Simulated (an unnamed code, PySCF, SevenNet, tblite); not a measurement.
# How well does each level of theory give the bulk modulus B0 of zinc-blende BAs?

Reference value: 142 GPa (measured, temperature not stated, no zero-point or thermal correction; as tabulated in PMC11618452 (zinc blende boron arsenide), quoting Tian et al.).

Question: What do GFN1-xTB, SevenNet-0, LDA, PBE, PBEsol, PBE-D4, r²SCAN, B3LYP (VWN-RPA form), HSE06, Hartree–Fock, MP2, CCSD give, and how far is each from the reference?

Answer: 
```csv
level (code),value (GPa),cell (Å³/atom),difference (%)
GFN1-xTB (tblite),157,13.09,+10.6
SevenNet-0,129,13.96,-9.2
LDA (unnamed code),147,13.25,+3.5
PBE (unnamed code),131,13.90,-7.7
PBEsol (unnamed code),140,13.55,-1.4
PBE-D4 (unnamed code),140,13.46,-1.4
r²SCAN (unnamed code),141,13.68,-0.7
B3LYP (VWN-RPA form) (unnamed code),132,14.02,-7.0
HSE06 (unnamed code),146,13.58,+2.8
Hartree–Fock (unnamed code),149,14.06,+4.9
MP2 (PySCF),152 ± 5,13.33,+7.0
CCSD (PySCF),146 ± 4,13.47,+2.8
```

The reference's temperature isn't stated, so close values are not ranked against it.

The reference isn't brought to a static lattice, while the calculations are for one, so the differences are not the levels' errors alone. A static lattice is as a rule stiffer than a warm one, by over a tenth in soft solids.  A ± on a computed value is a rough bar: the spread of its extrapolation, a floor set from checks against published values, or a statistical error. GFN1-xTB: the method was fitted mainly to molecules. GFN1-xTB: the run uses a supercell at the zone centre in place of a k mesh. Each level is taken at its own relaxed cell. Cutoffs and k meshes differ between the levels. The unnamed code's density-functional and Hartree–Fock values are scalar-relativistic unless marked +SOC, with PAW data made under PBE.

Machine-learned potentials (SevenNet-0) are trained on DFT data: a solid inside that data is no test of them.

Differences are worked out from the printed values.

The unnamed code is a quantum-chemistry and plane-wave program.
